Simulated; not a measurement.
**CdCl2 (R-3m, No. 166)**

Calculation: r²SCAN+rVV10 (plane waves, PAW).

Run with plane-wave cutoff 560 eV, 10×10×10 k mesh, Fermi–Dirac smearing 0.01 eV, scalar-relativistic PAW data made under PBE.

Cell (relaxed at this level):

Space group R-3m, hexagonal axes (No. 166); a = b = 3.834 Å, c = 17.453 Å, α = β = 90.00°, γ = 120.00°

```
atom  site  symmetry       x       y       z
----  ----  --------  ------  ------  ------
Cd      3a       -3m  0.0000  0.0000  0.0000
Cl      6c        3m  0.0000  0.0000  0.2511
```
(The calculation used a cell of 3 atoms; values per cell refer to that cell.)

For CdCl2 (R-3m, No. 166), the band gap comes out as 4.10 eV (on the SCF k mesh).

Measured, for comparison: band gap 5.7 eV (temperature not stated, not corrected to a static lattice, compiled measured gap; kind and temperature not stated; as tabulated in Kothakonda et al. (2022), arXiv:2208.02841).

Spin–orbit coupling is not included.

Computed values are for the static lattice.

Cost on a shared machine: about 2.4 core-minutes (a rough figure).

The program is a quantum-chemistry and plane-wave code.
